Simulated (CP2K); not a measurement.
**AM1 run of C2H3F (SMILES C=CF)**

Aim: the vertical singlet–triplet gap of C2H3F at AM1, from 2 runs. 

The calculation is run with CP2K 2026.2.

3 further runs of the same task are left out: 3 set aside as unsound or not needed.

**Measured values to compare with.**

NIST CCCBDB quotes, for the gas: dipole moment 1.43 D.

The runs below are set against these values where they give the same quantity.

### 1 The system as given

C2H3F has 6 atoms, charge 0, and is taken as a singlet. As SMILES, `C=CF`. The shape is that of a PBE0-D4/def2-TZVP optimisation.

Bond lengths: C1–C2 1.316 Å, C2–F3 1.336 Å, C1–H4 1.082 Å, C1–H5 1.081 Å, C2–H6 1.084 Å. Angles: C1–C2–F3 122.3°, C1–C2–H6 125.7°, F3–C2–H6 112.0°, C2–C1–H4 121.6°, C2–C1–H5 119.2°, H4–C1–H5 119.2°.

### 2 A single-point energy at AM1

The input, molecule.xyz:

```xyz
6

C     -0.536200     0.076400    -0.442800
C      0.490000    -0.016300     0.376600
F      0.966200    -1.192400     0.795500
H     -1.043900    -0.803300    -0.816600
H     -0.880200     1.054100    -0.749700
H      1.046100     0.817400     0.790700
```

The input, molecule.inp:

```
&GLOBAL
  PROJECT molecule
  RUN_TYPE ENERGY
  PRINT_LEVEL MEDIUM
&END

&FORCE_EVAL
  METHOD QUICKSTEP
  &DFT
    CHARGE 0
    MULTIPLICITY 1
    &QS
      METHOD AM1
      EPS_DEFAULT 1.0E-10
      &SE
        &COULOMB
          CUTOFF [angstrom] 50
          RC_RANGE [angstrom] 0
        &END
        &EXCHANGE
          CUTOFF [angstrom] 50
          RC_RANGE [angstrom] 0
        &END
      &END
    &END
    &POISSON
      PERIODIC NONE
      POISSON_SOLVER ANALYTIC
    &END
    &SCF
      SCF_GUESS ATOMIC
      EPS_SCF 1.0E-06
      MAX_SCF 100
      ADDED_MOS 8
      &DIAGONALIZATION
        ALGORITHM STANDARD
      &END
      &MIXING
        METHOD DIRECT_P_MIXING
        ALPHA 0.4
      &END
    &END
    &PRINT
      &MOMENTS
        PERIODIC F
        REFERENCE COM
        MAX_MOMENT 1
      &END
      &MO ON
        ENERGIES T
        OCCUPATION_NUMBERS T
        NDIGITS 6
        &EACH
          QS_SCF 0
        &END
        ADD_LAST NUMERIC
      &END
      &HIRSHFELD OFF
      &END
    &END
  &END
  &SUBSYS
    &CELL
      ABC [angstrom] 10.1 10.2 9.6
      PERIODIC NONE
    &END
    &TOPOLOGY
      COORD_FILE_NAME molecule.xyz
      COORD_FILE_FORMAT XYZ
      &CENTER_COORDINATES
      &END
    &END
  &END
&END
```

Launch:

```
$ OMP_NUM_THREADS=1 cp2k.psmp molecule.inp > molecule.out
```

The program printed:

```text
CP2K| version string:                                       CP2K version 2026.2
 CP2K| Input file name                                              molecule.inp

 GLOBAL| Basis set file name                                           BASIS_SET
 GLOBAL| Potential file name                                           POTENTIAL
 GLOBAL| Coordinate file name                                       molecule.xyz
 GLOBAL| Method name                                                        CP2K
 GLOBAL| Project name                                                   molecule
 GLOBAL| Run type                                                         ENERGY
 GLOBAL| FFT library                                                       FFTW3
 GLOBAL| Diagonalization library                                       ScaLAPACK
 GLOBAL| Global print level                                               MEDIUM
 GLOBAL| Total number of message passing processes                             1
 GLOBAL| Number of threads for this process                                    1
 GLOBAL| CPU model name            Intel(R) Xeon(R) Platinum 8375C CPU @ 2.90GHz

 CELL| Volume [angstrom^3]:                                           988.992000
 CELL| Vector a [angstrom]:      10.100     0.000     0.000   |a| =    10.100000
 CELL| Vector b [angstrom]:       0.000    10.200     0.000   |b| =    10.200000
 CELL| Vector c [angstrom]:       0.000     0.000     9.600   |c| =     9.600000
 CELL| Angle (b,c), alpha [degree]:                                    90.000000
 CELL| Angle (a,c), beta  [degree]:                                    90.000000
 CELL| Angle (a,b), gamma [degree]:                                    90.000000
 CELL| Numerically orthorhombic:                                             YES
 CELL| Periodicity                                                          NONE

 GENERATE|  Preliminary Number of Bonds generated:                             0
 GENERATE|  Achieved consistency in connectivity generation.

                                   2008 - 2015

 SEMIEMPIRICAL|                             Coulomb Integral cutoff/taper values
 SEMIEMPIRICAL| Cutoff [a.u.]                                             94.486
 SEMIEMPIRICAL| Taper  [a.u.]                                             94.486
 SEMIEMPIRICAL| Range  [a.u.]                                              0.000

 SEMIEMPIRICAL|                            Exchange Integral cutoff/taper values
 SEMIEMPIRICAL| Cutoff [a.u.]                                             94.486
 SEMIEMPIRICAL| Taper  [a.u.]                                             94.486
 SEMIEMPIRICAL| Range  [a.u.]                                              0.000

 *** WARNING in qs_environment.F:2210 :: More added MOs requested than     ***
 *** available. The full set of unoccupied MOs will be used. Use           ***
 *** 'ADDED_MOS -1' to always use all available MOs and to get rid of this ***
 *** warning.                                                              ***

 ATOMIC KIND INFORMATION

  1. Atomic kind: C                                     Number of atoms:       2

     Orbital Basis Set                                             Carbon_STO-6G

       Number of orbital shell sets:                                           2
       Number of orbital shells:                                               2
       Number of primitive Cartesian functions:                               12
       Number of Cartesian basis functions:                                    4
       Number of spherical basis functions:                                    4
       Norm type:                                                              2

     AE Potential information for                                         Carbon
       Gaussian exponent of the core charge distribution:               3.373250
       Electronic configuration (s p d ...):                       2   2   0   0

  2. Atomic kind: F                                     Number of atoms:       1

     Orbital Basis Set                                           Fluorine_STO-6G

       Number of orbital shell sets:                                           2
       Number of orbital shells:                                               2
       Number of primitive Cartesian functions:                               12
       Number of Cartesian basis functions:                                    4
       Number of spherical basis functions:                                    4
       Norm type:                                                              2

     AE Potential information for                                       Fluorine
       Gaussian exponent of the core charge distribution:               3.858025
       Electronic configuration (s p d ...):                       2   5   0   0

  3. Atomic kind: H                                     Number of atoms:       3

     Orbital Basis Set                                           Hydrogen_STO-6G

       Number of orbital shell sets:                                           1
       Number of orbital shells:                                               1
       Number of primitive Cartesian functions:                                6
       Number of Cartesian basis functions:                                    1
       Number of spherical basis functions:                                    1
       Norm type:                                                              2

     AE Potential information for                                       Hydrogen
       Gaussian exponent of the core charge distribution:              12.500000
       Electronic configuration (s p d ...):                       1   0   0   0

 MOLECULE KIND INFORMATION

 All atoms are their own molecule, skipping detailed information

 TOTAL NUMBERS AND MAXIMUM NUMBERS

  Total number of            - Atomic kinds:                                   3
                             - Atoms:                                          6
                             - Shell sets:                                     9
                             - Shells:                                         9
                             - Primitive Cartesian functions:                 54
                             - Cartesian basis functions:                     15
                             - Spherical basis functions:                     15

  Maximum angular momentum of the orbital basis functions:                     1

 MODULE QUICKSTEP: ATOMIC COORDINATES IN ANGSTROM

   Atom Kind Element         X             Y             Z       Z(eff)     Mass
      1    1 C     6      4.512700      5.245550      4.367750   4.0000  12.0107
      2    1 C     6      5.538900      5.152850      5.187150   4.0000  12.0107
      3    2 F     9      6.015100      3.976750      5.606050   7.0000  18.9984
      4    3 H     1      4.005000      4.365850      3.993950   1.0000   1.0079
      5    3 H     1      4.168700      6.223250      4.060850   1.0000   1.0079
      6    3 H     1      6.095000      5.986550      5.601250   1.0000   1.0079

 SCF PARAMETERS         Density guess:                                    ATOMIC
                        --------------------------------------------------------
                        max_scf:                                             100
                        max_scf_history:                                       0
                        max_diis:                                              4
                        --------------------------------------------------------
                        eps_scf:                                        1.00E-06
                        eps_scf_history:                                0.00E+00
                        eps_diis:                                       1.00E-01
                        eps_eigval:                                     1.00E-05
                        --------------------------------------------------------
                        level_shift [a.u.]:                             0.000000
                        added MOs                                         6    0
                        --------------------------------------------------------
                        Mixing method:                           DIRECT_P_MIXING
                        --------------------------------------------------------
                        No outer SCF

 PW_GRID| Information for grid number                                          1
 PW_GRID| Cutoff [a.u.]                                                      1.0
 PW_GRID| spherical cutoff:                                                   NO
 PW_GRID|   Bounds   1             -4       4                Points:           9
 PW_GRID|   Bounds   2             -4       4                Points:           9
 PW_GRID|   Bounds   3             -4       4                Points:           9
 PW_GRID| Volume element (a.u.^3)   9.155         Volume (a.u.^3)      6674.0489
 PW_GRID| Grid span                                                    FULLSPACE

 POISSON| Solver                                                        ANALYTIC
 POISSON| Periodicity                                                       NONE

 Extrapolation method: initial_guess

 Number of electrons:                                                         18
 Number of occupied orbitals:                                                  9
 Number of molecular orbitals:                                                15

 Number of orbital functions:                                                 15
 Number of independent orbital functions:                                     15

 SCF WAVEFUNCTION OPTIMIZATION

  Step     Update method      Time    Convergence         Total energy    Change
  ------------------------------------------------------------------------------
     1 P_Mix/Diag. 0.40E+00    0.0     0.75354139       -24.3717067045 -2.44E+01
     2 P_Mix/Diag. 0.40E+00    0.0     0.45170640       -25.8175762969 -1.45E+00
     3 P_Mix/Diag. 0.40E+00    0.0     0.27101193       -26.8704126122 -1.05E+00
     4 P_Mix/Diag. 0.40E+00    0.0     0.16286934       -27.5723820977 -7.02E-01
     5 P_Mix/Diag. 0.40E+00    0.0     0.09872080       -28.0203487314 -4.48E-01
     6 DIIS/Diag.  0.13E-01    0.0     0.11796208       -28.2994777948 -2.79E-01
     7 P_Mix/Diag. 0.40E+00    0.0     0.00139968       -28.7359149037 -4.36E-01
     8 DIIS/Diag.  0.10E-03    0.0     0.00090667       -28.7359184043 -3.50E-06
     9 DIIS/Diag.  0.20E-03    0.0     0.00020068       -28.7359254553 -7.05E-06
    10 DIIS/Diag.  0.28E-03    0.0     0.00009464       -28.7359248292  6.26E-07
    11 DIIS/Diag.  0.25E-03    0.0     0.00001859       -28.7359250685 -2.39E-07
    12 DIIS/Diag.  0.26E-03    0.0     0.00064036       -28.7359250199  4.86E-08
    13 DIIS/Diag.  0.32E-04    0.0     0.00007245       -28.7359261359 -1.12E-06
    14 DIIS/Diag.  0.26E-05    0.0     0.00000700       -28.7359261430 -7.10E-09
    15 DIIS/Diag.  0.63E-06    0.0     0.00000106       -28.7359261432 -1.11E-10
    16 DIIS/Diag.  0.18E-06    0.0     0.00000019       -28.7359261432 -3.15E-12

  *** SCF run converged in    16 steps ***

  Core-core repulsion energy [eV]:                            869.81258651852886
  Core Hamiltonian energy [eV]:                             -1269.68879566709916
  Two-electron integral energy [eV]:                         -764.13621521310904
  Electronic energy [eV]:                                   -1651.75690327365373

  Total energy [eV]:                                         -781.94431675512476

  Atomic reference energy [eV]:                               780.52965137707520
  Heat of formation [kcal/mol]:                               -32.62296120135558

 MO| EIGENVALUES AND OCCUPATION NUMBERS
 MO|
 MO|  Index      Eigenvalue [a.u.]        Eigenvalue [eV]             Occupation
 MO|      1              -1.834271             -49.913063               2.000000
 MO|      2              -1.214693             -33.053472               2.000000
 MO|      3              -0.827503             -22.517515               2.000000
 MO|      4              -0.661200             -17.992180               2.000000
 MO|      5              -0.604613             -16.452363               2.000000
 MO|      6              -0.593375             -16.146551               2.000000
 MO|      7              -0.503831             -13.709948               2.000000
 MO|      8              -0.466288             -12.688337               2.000000
 MO|      9              -0.380088             -10.342710               2.000000
 MO|     10               0.035617               0.969178               0.000000
 MO|     11               0.130941               3.563075               0.000000
 MO|     12               0.141634               3.854062               0.000000
 MO|     13               0.171377               4.663417               0.000000
 MO|     14               0.185440               5.046077               0.000000
 MO|     15               0.206279               5.613143               0.000000
 MO| Sum:                                                              18.000000
 MO| E(Fermi):           -0.380088 a.u.        -10.342710 eV
 MO| Band gap:            0.415704 a.u.         11.311888 eV

 POPULATION ANALYSIS

  # Atom   Element   Kind        Atomic population                    Net charge
       1      C         1                 4.278176                     -0.278176
       2      C         1                 3.995548                      0.004452
       3      F         2                 7.123494                     -0.123494
       4      H         3                 0.866875                      0.133125
       5      H         3                 0.869559                      0.130441
       6      H         3                 0.866348                      0.133652
 # Total charge                          18.000000                     -0.000000

 SE_DIPOLE| Dipole type                                             non-periodic
 SE_DIPOLE| Moment [a.u.]           0.14193105      -0.48225244       0.12925358
 SE_DIPOLE| Moment [Debye]          0.36075271      -1.22576331       0.32852979
 SE_DIPOLE| Derivative [a.u.]       0.00000000       0.00000000       0.00000000

 ENERGY| Total FORCE_EVAL ( QS ) energy [hartree]            -28.735926143158043

 MEMORY| Estimated peak process memory [MiB]                                 187

 -------------------------------------------------------------------------------
 ----                             MULTIGRID INFO                            ----
 -------------------------------------------------------------------------------
 total grid count     :           930              cutoff [a.u.]            1.00

 -------------------------------------------------------------------------------
 -                                                                             -
 -                                T I M I N G                                  -
 -                                                                             -
 -------------------------------------------------------------------------------
 SUBROUTINE                       CALLS  ASD         SELF TIME        TOTAL TIME
                                MAXIMUM       AVERAGE  MAXIMUM  AVERAGE  MAXIMUM
 CP2K                                 1  1.0    0.005    0.005    0.063    0.063
 qs_energies                          1  2.0    0.000    0.000    0.047    0.047
 scf_env_do_scf                       1  3.0    0.000    0.000    0.044    0.044
 scf_env_do_scf_inner_loop           16  4.0    0.002    0.002    0.044    0.044
 qs_scf_new_mos                      16  5.0    0.000    0.000    0.033    0.033
 calculate_dm_sparse                 16  6.0    0.000    0.000    0.019    0.019
 cp_dbcsr_plus_fm_fm_t               16  7.0    0.000    0.000    0.019    0.019
 dbcsr_multiply_generic              16  8.0    0.001    0.001    0.014    0.014
 make_m2s                            32  9.0    0.000    0.000    0.008    0.008
 qs_ks_update_qs_env                 16  5.0    0.000    0.000    0.008    0.008
 rebuild_ks_matrix                   16  6.0    0.000    0.000    0.007    0.007
 build_se_fock_matrix                16  7.0    0.000    0.000    0.007    0.007
 qs_init_subsys                       1  2.0    0.001    0.001    0.006    0.006
 dbcsr_complete_redistribute         48  8.3    0.002    0.002    0.005    0.005
 build_fock_matrix_coulomb           16  8.0    0.001    0.001    0.005    0.005
 -------------------------------------------------------------------------------

 -------------------------------------------------------------------------------
```

It took 1.1 s on 1 thread of Intel Xeon Platinum 8375C at 2.90GHz (Ice Lake), shared host; peak memory 0.18 GiB.

(Part 1 of 2 ends here.)
